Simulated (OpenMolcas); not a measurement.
# CH (SMILES [CH]): levels of theory compared

Aim: a comparison of 6 runs (UHF/6-31G**, U-r2SCAN/6-31G**, UB3LYP/6-31G**, UPBE0/6-31G**, USVWN5/6-31G**, ROCCSD(T)/6-31G**) of CH. 

Program for the calculation: OpenMolcas 26.06.

**Experimental background.**

**Q: What was measured, and how?**

A: Both sources treat gas-phase CH. One fits rovibronic lines from laboratory and stellar spectra together [1]. The other records the C²Σ⁺–X²Π bands by pulsed cavity ring-down spectroscopy in a supersonic acetylene/argon slit-jet plasma, and fits them jointly with earlier lines [2]. Uncertainties on the fitted constants are one standard deviation. Values are for ¹²CH unless ¹³CH is named.

**Q: How long is the bond?**

A: In the X²Π ground state the equilibrium length is 1.1198 Å [1]. It is 1.1037 Å in A²Δ and 1.1637 Å in B²Σ⁻ [1]; the last appears to rest on two fitted levels, v = 0 and 1.

For C²Σ⁺ the sources disagree: 1.12777 Å [1] against 1.115798 ± 0.000017 Å [2]. The second is consistent with the equilibrium rotational constant of 14.5634 ± 0.0004 cm⁻¹ [2]. The first is the length that follows from the v = 0 constant, so it appears to be an r₀ value listed as r_e, and the shorter length is the one to compare with a computed minimum.

**Q: What are the rotational constants of the individual levels?**

A: For v = 0 they are 14.19225 ± 0.00006 cm⁻¹ in X²Π, 14.57906 ± 0.00006 cm⁻¹ in A²Δ and 12.6403 ± 0.0002 cm⁻¹ in B²Σ⁻ [1]. Ground-state ¹³CH has 14.1084 ± 0.0001 cm⁻¹ [1].

For C²Σ⁺, v = 0, the two fits give 14.25572 ± 0.00009 cm⁻¹ [1] and 14.25556 ± 0.00004 cm⁻¹ [2], the latter from a larger set of lines. The constant falls to 13.5144 ± 0.0003 cm⁻¹ in v = 1 and 12.6058 ± 0.0004 cm⁻¹ in v = 2 [2].

**Q: What are the vibrational frequencies?**

A: The ground-state fundamental lies at 2732.979 ± 0.001 cm⁻¹, and at 2725.167 ± 0.002 cm⁻¹ in ¹³CH [1]. The harmonic frequency of the ground state is 2860.92 cm⁻¹ [1]. Anharmonicity thus lowers the fundamental by 128 cm⁻¹, and a harmonic calculation is to be set against the higher figure.

The harmonic frequency is 2923.38 cm⁻¹ in A²Δ [1]. In C²Σ⁺ it is 2853.17 cm⁻¹ [1] or 2853.42 ± 0.03 cm⁻¹ [2].

**Q: What are the electronic and dissociation energies?**

A: Measured between potential minima, A²Δ lies 23148.74 cm⁻¹ above the ground state [1]. C²Σ⁺ lies 31809.64 cm⁻¹ [1] or 31809.54 ± 0.01 cm⁻¹ [2] above it. The C–X origin between the v = 0 levels is at 31791.6484 ± 0.0006 cm⁻¹ [2].

The spin-orbit constant for v = 0 is 28.143 ± 0.008 cm⁻¹ in ground-state ¹³CH and −1.102 ± 0.001 cm⁻¹ in A²Δ of ¹²CH [1].

The ground-state well depth D_e is 29374 ± 10 cm⁻¹, quoted from earlier work [1]. The dissociation energy from the lowest level, D₀, is given as 27960 ± 10 cm⁻¹ [1]. The two differ by the zero-point energy and do not appear to be independent determinations.

Sources

[1] "CH in stellar atmospheres: an extensive linelist" (2014, arXiv:1410.4005)
[2] "Cavity Ring-down UV spectroscopy of the C$^2\Sigma^+$-X$^2\Pi$ electronic transition of CH" (2019, arXiv:1905.00251)

The runs below aren't set against these values.

## Step 1: The structure to begin with

CH: 2 atoms, total charge 0, spin state doublet. As SMILES, `[CH]`. The C1–H2 distance was set to 1.671 Å, away from the relaxed value.

## Step 2: A single-point energy at UHF/6-31G(d,p) (spherical functions) (run 1)

geom.xyz reads:

```xyz
2

C      0.000000     0.000000    -0.557160
H      0.000000     0.000000     1.114340
```

run.input reads:

```
>>> EXPORT MOLCAS_PRINT=2
&GATEWAY
BASLIB
$CurrDir
COORD
geom.xyz
BASIS
6-31Gss
GROUP
NoSym
&SEWARD
&SCF
UHF
SPIN
2
THRESHOLDS
1e-10 1e-07 1e-07 1e-05
PRORBITALS
1 1
```

The basis set 6-31G** is read from a file made from the Basis Set Exchange's data (not shown).

Command:

```sh
export MOLCAS_MEM=1860
pymolcas run.input > run.log
```

Standard output:

```text
--- Start Module: gateway ---
[...]
--- Stop Module: gateway /rc=_RC_ALL_IS_WELL_ ---
--- Start Module: seward ---
[...]
      Basis functions           19
--- Stop Module: seward /rc=_RC_ALL_IS_WELL_ ---
--- Start Module: scf ---
[...]
       Convergence after  30 Iterations
[...]
::    Total SCF energy                                -38.2008674456
[...]
      Total spin, S                                     0.6683921556
[...]
      Total electronic charge=    7.000000
      Total            charge=   -0.000000
[...]
      Dipole Moment (debye):
      Origin of the operator (angstrom)=    0.0000    0.0000   -0.4277
                   X= -2.2184E-16               Y= -4.7095E-16               Z=  1.8227E-01           Total=  1.8227E-01
      Quadrupole Moment (debye*angstrom):
[...]
--- Stop Module: scf /rc=_RC_ALL_IS_WELL_ ---
[...]
```

It took 2 s on 1 thread of Arm Neoverse V1, shared host; peak memory 0.37 GiB.

## Step 3: A single-point energy at U-r2SCAN/6-31G(d,p) (spherical functions) (run 2)

geom.xyz is that of step 2.

run.inp reads:

```
* CH Kohn-Sham DFT

&GATEWAY
  BASLIB = $CurrDir
  COORD = geom.xyz
  BASIS = 6-31Gss
  GROUP = NoSym

&SEWARD
  GRIDINPUT
  Grid=UltraFine
  End of Grid

&SCF
  UHF
  SPIN = 2
  KSDFT = 2
  1.0 MGGA_X_R2SCAN
  1.0 MGGA_C_R2SCAN
  THRESHOLDS = 1e-10 1e-07 1e-07 1e-05
  PRORBITALS = 1 1
```

The basis set 6-31G** is read from a file made from the Basis Set Exchange's data (not shown).

Command:

```sh
export MOLCAS_MEM=1860
pymolcas run.inp > run.log
```

Standard output:

```text
--- Start Module: gateway ---
[...]
--- Stop Module: gateway /rc=_RC_ALL_IS_WELL_ ---
--- Start Module: seward ---
[...]
      Basis functions           19
--- Stop Module: seward /rc=_RC_ALL_IS_WELL_ ---
--- Start Module: scf ---
[...]
       Convergence after  27 Iterations
[...]
::    Total KS-DFT energy                             -38.3874402646
[...]
      Total spin, S                                     0.5139434993
[...]
      Total electronic charge=    7.000000
      Total            charge=   -0.000000
[...]
      Dipole Moment (debye):
      Origin of the operator (angstrom)=    0.0000    0.0000   -0.4277
                   X=  8.3329E-13               Y=  2.4876E-13               Z=  2.0336E-01           Total=  2.0336E-01
      Quadrupole Moment (debye*angstrom):
[...]
--- Stop Module: scf /rc=_RC_ALL_IS_WELL_ ---
[...]
```

Wall time 9 s (1 thread of Arm Neoverse V1, shared host); peak memory 0.37 GiB.

Runs 3 to 5 aren't shown in full; the table further down has their settings and results.

## Step 4: The energy at ROCCSD(T)/6-31G(d,p) (spherical functions) (run 6)

geom.xyz is that of step 3.

run.inp reads:

```
&GATEWAY
BasLib=$CurrDir
Coord=geom.xyz
Basis=6-31Gss
Group=NoSym
&SEWARD
&SCF
UHF
Spin=2
Thresholds=1e-10 1e-07 1e-07 1e-05
PrOrbitals=1 1
&RASSCF
FileOrb=$Project.UnaOrb
Spin=2
Nactel=1 0 0
Inactive=3
Ras2=1
OutOrbitals=Canonical
OrbListing=Nothing
&MOTRA
JobIph
Frozen=1
&CCSDT
CCT
Triples=3
Iterations=80
Accuracy=1e-08
Extrapolation=5 4
```

The basis set 6-31G** is read from a file made from the Basis Set Exchange's data (not shown).

Command:

```sh
export MOLCAS_MEM=1860
pymolcas run.inp > run.log
```

Standard output:

```text
--- Start Module: gateway ---
[...]
--- Stop Module: gateway /rc=_RC_ALL_IS_WELL_ ---
[...]
      Basis functions           19
[...]
       Convergence after  30 Iterations
[...]
::    Total SCF energy                                -38.2008674456
[...]
      Total spin, S                                     0.6683921556
[...]
      Number of active orbitals                  1
[...]
      Spin quantum number                      0.5
[...]
      Active orbitals                            1
[...]
      Number of CSFs                             1
[...]
      Number of root(s) required                 1
[...]
      Convergence after  9 iterations
[...]
      printout of CI-coefficients larger than  0.05 for root  1
      energy=     -38.188335
      conf/sym  1     Coeff  Weight
             1  u   1.00000 1.00000
      Natural orbitals and occupation numbers for root  1
      sym 1:   1.000000
      ************************************************************************************************************************
      *                                                    Final results                                                     *
[...]
::    RASSCF root number  1 Total energy:    -38.18833503
[...]
      Total electronic charge=    7.000000
      Total            charge=   -0.000000
[...]
      Dipole Moment (debye):
      Origin of the operator (angstrom)=    0.0000    0.0000   -0.4277
                   X= -1.8884E-13               Y=  4.9953E-13               Z=  1.8943E-01           Total=  1.8943E-01
      Quadrupole Moment (debye*angstrom):
[...]
--- Start Module: motra ---
[...]
--- Start Module: ccsdt ---
[...]
      Convergence after                    21  Iterations
      Total energy (diff) :     -38.31005231       0.00000000
[...]
 METHOD                       : CCSD+T(CCSD)+<T3(1)WT1>+<T3(1)UT2> = CCSD(T)
[...]
       CCSD     =       -38.3100523083436
[...]
```

It took 2.9 s on 1 thread of Arm Neoverse V1, shared host; peak memory 0.37 GiB.

## Step 5: Overview of the runs

```tsv
run	level	integration grid	frozen core orbitals	energy (Eh)	dipole moment (D)	HOMO energy (eV)	LUMO energy (eV)	wall time
1	UHF/6-31G** (spherical functions)	–	–	-38.200867	0.18	-11.29	1.21	2 s
2	U-r2SCAN/6-31G** (spherical functions)	UltraFine	–	-38.387440	0.20	-6.42	-4.87	9 s
3	UB3LYP/6-31G** (spherical functions)	UltraFine	–	-38.420366	0.21	-7.17	-4.00	4.5 s
4	UPBE0/6-31G** (spherical functions)	UltraFine	–	-38.361104	0.26	-7.52	-3.78	3.9 s
5	USVWN5/6-31G** (spherical functions)	UltraFine	–	-38.019663	0.32	-5.64	-5.55	3.3 s
6	ROCCSD(T)/6-31G** (spherical functions)	–	1	-38.313270	–	–	–	2.9 s
```

## Step 6: Results

| quantity | value |
| --- | --- |
| run 6: total energy | -38.31327 Eh |
| run 6: (T) correction | -3.22 mEh |

**Reading.** Over runs 1, 2, 3, 4, 5 the dipole moment (its size) runs from 0.18 D (UHF/6-31G**) to 0.32 D (USVWN5/6-31G**). Totals of different functionals can't be ranked against each other. Spin contamination of the reference: run 1 ⟨S²⟩ = 1.12. All runs together took 26 s, the longest 9 s.
